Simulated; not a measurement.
# Si(OH)2H2 (SiH4O2): single points with varied inputs

How do the results and run time of Si(OH)2H2 (SiH4O2) respond when the settings are drawn wide?

Program: an electronic-structure code, Gaussian basis. Level of theory: the settings change from run to run. These are calculated values, not measurements.

**1. The geometry**

The geometry comes from an earlier relaxation with PBE-D4 in a triple-zeta def2 set; it is a stationary point, not always the lowest conformer.

7 atoms, charge 0, spin multiplicity 1.

Atoms are counted from 1 here; the program's logs count them from 0.

Bond lengths: Si1–O2 1.661 Å, Si1–O4 1.658 Å, Si1–H6 1.484 Å, Si1–H7 1.500 Å, O2–H3 0.968 Å, O4–H5 0.969 Å. Angles: O2–Si1–O4 114.2°, O2–Si1–H6 106.8°, O2–Si1–H7 108.2°, O4–Si1–H6 104.3°, O4–Si1–H7 109.9°, H6–Si1–H7 113.6°, Si1–O2–H3 116.7°, Si1–O4–H5 117.3°.

**2. B97/def2-mTZVP**

Options: the search for lower states set to light.

Input file in.yaml:

```yaml
crystal:
  periodic: [false, false, false]
  atoms:
    - {symbol: Si, position_ang: [-0.240417, 0.188523, -0.305795]}
    - {symbol: O, position_ang: [-0.538685, 0.472336, 1.303008]}
    - {symbol: H, position_ang: [-0.759778, -0.298083, 1.846445]}
    - {symbol: O, position_ang: [1.368087, 0.060735, -0.685087]}
    - {symbol: H, position_ang: [1.826032, -0.748392, -0.412351]}
    - {symbol: H, position_ang: [-0.696312, 1.391841, -1.045339]}
    - {symbol: H, position_ang: [-0.958926, -1.066959, -0.700882]}
basis:
  gaussian: {orbitals: def2-mTZVP}
hamiltonian: {xc: {name: B97}}
scf: {lower_state_search: light}
output: {forces: true}
```

Run with:

```bash
$ dft run in.yaml --threads 2 --pin off --events-out ev --progress --plain --max-ram 4352MiB
```

The log of the run, shortened:

```text
Functional definition: B97
  name "B97"
  cite "Becke, J. Chem. Phys. 107, 8554 (1997) doi:10.1063/1.475007"
[...]
      + integral(e_c_pw_opposite_spin*poly(b97_u_opposite, cos0, cos1, cos2))
703 factors; their error is unknown
[...]
mean field -12038.26638731 eV, -442.3981299035 hartree, gradient 5.2e-5 eV, S^2 0.000000; 0 other end points of the search recorded, 0 dependent functions left out
[...]
reference -12038.26640914 eV, -442.3981307057 hartree; 17, 17 occupied and 65, 65 virtual orbitals, 703 factors
Total energy: -12038.26640914 eV, -442.3981307057 hartree
Atom 0 at    -0.240417     0.188523    -0.305795 Å, force    -0.100694     0.051681    -0.117237 eV/Å
Atom 1 at    -0.538685     0.472336     1.303008 Å, force    -0.054537    -0.258675     0.098873 eV/Å
Atom 2 at    -0.759778    -0.298083     1.846445 Å, force     0.059373     0.236060    -0.131859 eV/Å
Atom 3 at     1.368087     0.060735    -0.685087 Å, force     0.081746    -0.247513     0.105624 eV/Å
Atom 4 at     1.826032    -0.748392    -0.412351 Å, force    -0.108525     0.233560    -0.088001 eV/Å
Atom 5 at    -0.696312     1.391841    -1.045339 Å, force     0.045623    -0.170793     0.093946 eV/Å
Atom 6 at    -0.958926    -1.066959    -0.700882 Å, force     0.077014     0.155680     0.038654 eV/Å
Dipole moment:    -0.026947    -0.508925     0.165818 e Å
```

Run time: 3.7 s. Hardware: 2 threads of Intel Xeon at 2.70GHz, shared host.

Largest force 0.282 eV/Å, dipole 2.57 D.

**3. B3LYP5/def2-SVPD**

in.yaml, as its differences from that of step 2:

```diff
@@ -11,5 +11,3 @@
 basis:
-  gaussian: {orbitals: def2-mTZVP}
-hamiltonian: {xc: {name: B97}}
-scf: {lower_state_search: light}
-output: {forces: true}
+  gaussian: {orbitals: def2-SVPD}
+hamiltonian: {xc: {name: B3LYP5}}
```

Same command.

The log of the run, shortened:

```text
Functional definition: B3LYP5
  name "B3LYP5"
  cite "Stephens, Devlin, Chabalowski & Frisch, J. Phys. Chem. 98, 11623 (1994) doi:10.1021/j100096a001"
  cite "Becke, Phys. Rev. A 38, 3098 (1988) doi:10.1103/PhysRevA.38.3098"
  cite "Lee, Yang & Parr, Phys. Rev. B 37, 785 (1988) doi:10.1103/PhysRevB.37.785"
  cite "Vosko, Wilk & Nusair, Can. J. Phys. 58, 1200 (1980) doi:10.1139/p80-159"
[...]
863 factors; their error is unknown
[...]
mean field -12030.99188946 eV, -442.1307970385 hartree, gradient 1.3e-5 eV, S^2 0.000000; 0 other end points of the search recorded, 0 dependent functions left out
reference -12030.99213917 eV, -442.1308062150 hartree; 17, 17 occupied and 85, 85 virtual orbitals, 863 factors
Total energy: -12030.99213917 eV, -442.1308062150 hartree
```

Wall time 1.6 s (2 threads of Intel Xeon at 2.70GHz, shared host).

**4. LC-wPBE/6-31++G****

Set apart from the defaults: charge +1, multiplicity 2.

in.yaml, as its differences from that of step 3:

```diff
@@ -11,3 +11,6 @@
 basis:
-  gaussian: {orbitals: def2-SVPD}
-hamiltonian: {xc: {name: B3LYP5}}
+  gaussian: {orbitals: "6-31++G**"}
+total_charge: 1
+magnetization: {spin_polarized: true, initial_magnetization: 1}
+hamiltonian: {xc: {name: LC-wPBE}}
+output: {forces: true}
```

The command is unchanged.

The log of the run, shortened:

```text
Functional definition: LC-wPBE
  name "LC-wPBE"
  cite "Vydrov & Scuseria, J. Chem. Phys. 125, 234109 (2006) doi:10.1063/1.2409292"
  cite "Heyd & Scuseria, J. Chem. Phys. 120, 7274 (2004) doi:10.1063/1.1668634"
  cite "Ernzerhof & Perdew, J. Chem. Phys. 109, 3313 (1998) doi:10.1063/1.476928"
  cite "Perdew, Burke & Ernzerhof, Phys. Rev. Lett. 77, 3865 (1996) doi:10.1103/PhysRevLett.77.3865"
  parent pbe
[...]
797 factors; their error is unknown
314 factors; integrals over basis functions are off by at most 2.7e-5 eV
[...]
mean field -12022.21952129 eV, -441.8084184544 hartree, gradient 1.7e-5 eV, S^2 0.765286; 4 other end points of the search recorded, 0 dependent functions left out
[...]
reference -12022.21952130 eV, -441.8084184548 hartree; 17, 16 occupied and 68, 69 virtual orbitals, 797 factors
Total energy: -12022.21952130 eV, -441.8084184548 hartree
Atom 0 at    -0.240417     0.188523    -0.305795 Å, force     1.047536     2.931847     1.559923 eV/Å
Atom 1 at    -0.538685     0.472336     1.303008 Å, force     0.235044    -1.450489    -1.587967 eV/Å
Atom 2 at    -0.759778    -0.298083     1.846445 Å, force    -0.223062     0.350184     0.755015 eV/Å
Atom 3 at     1.368087     0.060735    -0.685087 Å, force    -1.399389    -1.114466    -0.416490 eV/Å
Atom 4 at     1.826032    -0.748392    -0.412351 Å, force     0.849362     0.163211     0.385713 eV/Å
Atom 5 at    -0.696312     1.391841    -1.045339 Å, force    -0.322954    -0.091494    -0.220868 eV/Å
Atom 6 at    -0.958926    -1.066959    -0.700882 Å, force    -0.186537    -0.788793    -0.475326 eV/Å
Dipole moment:    -0.224637    -0.773835    -0.113985 e Å
```

Wall time 6.5 s (2 threads of Intel Xeon at 2.70GHz, shared host).

Largest force 3.482 eV/Å, ⟨S²⟩ 0.765.

**5. wB97/aug-cc-pVDZ**

Options: the search for lower states set to off.

in.yaml, as its differences from that of step 4:

```diff
@@ -11,6 +11,5 @@
 basis:
-  gaussian: {orbitals: "6-31++G**"}
-total_charge: 1
-magnetization: {spin_polarized: true, initial_magnetization: 1}
-hamiltonian: {xc: {name: LC-wPBE}}
+  gaussian: {orbitals: aug-cc-pVDZ}
+hamiltonian: {xc: {name: wB97}}
+scf: {lower_state_search: off}
 output: {forces: true}
```

The command is unchanged.

The log of the run, shortened:

```text
Functional definition: wB97
  name "wB97"
  cite "Chai & Head-Gordon, J. Chem. Phys. 128, 084106 (2008) doi:10.1063/1.2834918"
  cite "Becke, J. Chem. Phys. 107, 8554 (1997) doi:10.1063/1.475007"
[...]
  # The coefficients of nought are those of the uniform gas.
[...]
      + integral(e_c_pw_opposite_spin*poly(b97_u_opposite, 1, cos1, cos2, cos3, cos4))
[...]
933 factors; their error is unknown
472 factors; integrals over basis functions are off by at most 1.0e-5 eV
[...]
mean field -12038.52053541 eV, -442.4074696740 hartree, gradient 2.6e-6 eV, S^2 0.000000; 0 other end points of the search recorded, 0 dependent functions left out
[...]
reference -12038.52051962 eV, -442.4074690938 hartree; 17, 17 occupied and 92, 92 virtual orbitals, 933 factors
Total energy: -12038.52051962 eV, -442.4074690938 hartree
Atom 0 at    -0.240417     0.188523    -0.305795 Å, force    -0.811893     0.063627    -0.791934 eV/Å
Atom 1 at    -0.538685     0.472336     1.303008 Å, force    -0.238071    -0.304492     1.105116 eV/Å
Atom 2 at    -0.759778    -0.298083     1.846445 Å, force     0.109729     0.394472    -0.202312 eV/Å
Atom 3 at     1.368087     0.060735    -0.685087 Å, force     1.081139    -0.541567     0.007256 eV/Å
Atom 4 at     1.826032    -0.748392    -0.412351 Å, force    -0.163296     0.399600    -0.150671 eV/Å
Atom 5 at    -0.696312     1.391841    -1.045339 Å, force    -0.008907    -0.019371     0.008850 eV/Å
Atom 6 at    -0.958926    -1.066959    -0.700882 Å, force     0.031297     0.007730     0.023695 eV/Å
Dipole moment:    -0.055209    -0.516996     0.137326 e Å
Checks for a lower state left out: stability, starts, cluster_reference, orbital_swaps, neighbouring_geometries, increment
```

It took 3.2 s on 2 threads of Intel Xeon at 2.70GHz, shared host.

Largest force 1.209 eV/Å, dipole 2.58 D.

**6. BHLYP/def2-SVP**

This run has atoms shaken by 0.15 Å, D4 dispersion.

Input file in.yaml:

```yaml
crystal:
  periodic: [false, false, false]
  atoms:
    - {symbol: Si, position_ang: [0.027930, 0.140084, -0.045122]}
    - {symbol: O, position_ang: [-0.714049, 0.579230, 1.445049]}
    - {symbol: H, position_ang: [-0.861885, -0.436514, 1.684362]}
    - {symbol: O, position_ang: [1.336009, 0.268410, -0.757166]}
    - {symbol: H, position_ang: [1.829662, -0.854688, -0.544247]}
    - {symbol: H, position_ang: [-0.577061, 1.433558, -1.123285]}
    - {symbol: H, position_ang: [-1.003593, -1.115500, -0.543473]}
basis:
  gaussian: {orbitals: def2-SVP}
hamiltonian: {xc: {name: BHLYP}, dispersion: d4}
scf: {omitted_lower_state_checks: [starts]}
output: {forces: true}
```

Launched as before.

The log of the run, shortened:

```text
Functional definition: BHLYP
  name "BHLYP"
  cite "Becke, J. Chem. Phys. 98, 1372 (1993) doi:10.1063/1.464304"
  cite "Becke, Phys. Rev. A 38, 3098 (1988) doi:10.1103/PhysRevA.38.3098"
  cite "Lee, Yang & Parr, Phys. Rev. B 37, 785 (1988) doi:10.1103/PhysRevB.37.785"
[...]
630 factors; integrals over basis functions are off by at most 1.7e-3 eV
[...]
mean field -12026.61464446 eV, -441.9699362518 hartree, gradient 4.1e-5 eV, S^2 0.000000; 0 other end points of the search recorded, 0 dependent functions left out
[...]
reference -12026.61479596 eV, -441.9699418191 hartree; 17, 17 occupied and 49, 49 virtual orbitals, 630 factors
Total energy: -12026.74064124 eV, -441.9745665479 hartree
Atom 0 at     0.027930     0.140084    -0.045122 Å, force   -12.291953     3.440523    -0.791278 eV/Å
Atom 1 at    -0.714049     0.579230     1.445049 Å, force     1.740259    -5.269986    -0.581329 eV/Å
Atom 2 at    -0.861885    -0.436514     1.684362 Å, force    -0.142299     3.706083     0.253996 eV/Å
Atom 3 at     1.336009     0.268410    -0.757166 Å, force     9.534895    -6.609801    -0.692725 eV/Å
Atom 4 at     1.829662    -0.854688    -0.544247 Å, force    -1.458060     5.332490    -1.257510 eV/Å
Atom 5 at    -0.577061     1.433558    -1.123285 Å, force     0.477270    -1.738302     1.961812 eV/Å
Atom 6 at    -1.003593    -1.115500    -0.543473 Å, force     2.139887     1.138992     1.107036 eV/Å
Dipole moment:     0.464424    -0.904695     0.317520 e Å
Checks for a lower state left out: starts
```

It took 1.3 s on 2 threads of Intel Xeon at 2.70GHz, shared host.

Largest force 12.789 eV/Å, dipole 5.12 D.

**7. B3LYP/6-31G***

This run has high accuracy.

Input file in.yaml:

```yaml
crystal:
  periodic: [false, false, false]
  atoms:
    - {symbol: Si, position_ang: [-0.240417, 0.188523, -0.305795]}
    - {symbol: O, position_ang: [-0.538685, 0.472336, 1.303008]}
    - {symbol: H, position_ang: [-0.759778, -0.298083, 1.846445]}
    - {symbol: O, position_ang: [1.368087, 0.060735, -0.685087]}
    - {symbol: H, position_ang: [1.826032, -0.748392, -0.412351]}
    - {symbol: H, position_ang: [-0.696312, 1.391841, -1.045339]}
    - {symbol: H, position_ang: [-0.958926, -1.066959, -0.700882]}
basis:
  gaussian: {orbitals: "6-31G*"}
hamiltonian: {xc: {name: B3LYP}}
accuracy: high
scf: {omitted_lower_state_checks: [starts]}
```

Same command.

The log of the run, shortened:

```text
Functional definition: B3LYP
  name "B3LYP"
  cite "Stephens, Devlin, Chabalowski & Frisch, J. Phys. Chem. 98, 11623 (1994) doi:10.1021/j100096a001"
  cite "Becke, Phys. Rev. A 38, 3098 (1988) doi:10.1103/PhysRevA.38.3098"
  cite "Lee, Yang & Parr, Phys. Rev. B 37, 785 (1988) doi:10.1103/PhysRevB.37.785"
  cite "Vosko, Wilk & Nusair, Can. J. Phys. 58, 1200 (1980) doi:10.1139/p80-159"
[...]
1207 factors; integrals over basis functions are off by at most 3.8e-9 eV
[...]
mean field -12038.68498049 eV, -442.4135129194 hartree, gradient 9.4e-8 eV, S^2 0.000000; 0 other end points of the search recorded, 0 dependent functions left out
reference -12038.68501592 eV, -442.4135142214 hartree; 17, 17 occupied and 40, 40 virtual orbitals, 1207 factors
Total energy: -12038.68501592 eV, -442.4135142214 hartree
Checks for a lower state left out: starts
```

Run time: 2.4 s. Hardware: 2 threads of Intel Xeon at 2.70GHz, shared host.

**8. wB97X/6-31G**

This run has charge +1, multiplicity 2, relativity set to none, the search for lower states set to full.

in.yaml, as its differences from that of step 7:

```diff
@@ -11,5 +11,7 @@
 basis:
-  gaussian: {orbitals: "6-31G*"}
-hamiltonian: {xc: {name: B3LYP}}
-accuracy: high
-scf: {omitted_lower_state_checks: [starts]}
+  gaussian: {orbitals: 6-31G}
+total_charge: 1
+magnetization: {spin_polarized: true, initial_magnetization: 1}
+hamiltonian: {xc: {name: wB97X}, pseudopotentials: {relativity: none}}
+scf: {lower_state_search: full}
+output: {forces: true}
```

The command is unchanged.

The log of the run, shortened:

```text
Functional definition: wB97X
  name "wB97X"
  cite "Chai & Head-Gordon, J. Chem. Phys. 128, 084106 (2008) doi:10.1063/1.2834918"
  cite "Becke, J. Chem. Phys. 107, 8554 (1997) doi:10.1063/1.475007"
[...]
  # The coefficients of nought are those of the uniform gas.
[...]
      + exact_x_lr(omega)
[...]
      + integral(e_c_pw_opposite_spin*poly(b97_u_opposite, 1, cos1, cos2, cos3, cos4))
418 factors; integrals over basis functions are off by at most 2.5e-4 eV
194 factors; integrals over basis functions are off by at most 3.9e-6 eV
[...]
mean field -12022.29521795 eV, -441.8112002554 hartree, gradient 1.0e-5 eV, S^2 0.762010; 11 other end points of the search recorded, 0 dependent functions left out
[...]
reference -12022.29519395 eV, -441.8111993733 hartree; 17, 16 occupied and 22, 23 virtual orbitals, 418 factors
Total energy: -12022.29519395 eV, -441.8111993733 hartree
Atom 0 at    -0.240417     0.188523    -0.305795 Å, force    -2.086992     3.132832    -1.655209 eV/Å
Atom 1 at    -0.538685     0.472336     1.303008 Å, force    -0.036806    -1.289161     0.848585 eV/Å
Atom 2 at    -0.759778    -0.298083     1.846445 Å, force    -0.372179     0.347705     1.479624 eV/Å
Atom 3 at     1.368087     0.060735    -0.685087 Å, force     1.116231    -1.368983    -0.592266 eV/Å
Atom 4 at     1.826032    -0.748392    -0.412351 Å, force     1.531908    -0.053450     0.217348 eV/Å
Atom 5 at    -0.696312     1.391841    -1.045339 Å, force    -0.145027    -0.063828    -0.098448 eV/Å
Atom 6 at    -0.958926    -1.066959    -0.700882 Å, force    -0.007136    -0.705115    -0.199633 eV/Å
Dipole moment:    -0.194899    -0.889089    -0.009950 e Å
```

Wall time 21 s (2 threads of Intel Xeon at 2.70GHz, shared host).

Largest force 4.112 eV/Å, ⟨S²⟩ 0.762.

(Continued in part 2 of 2.)
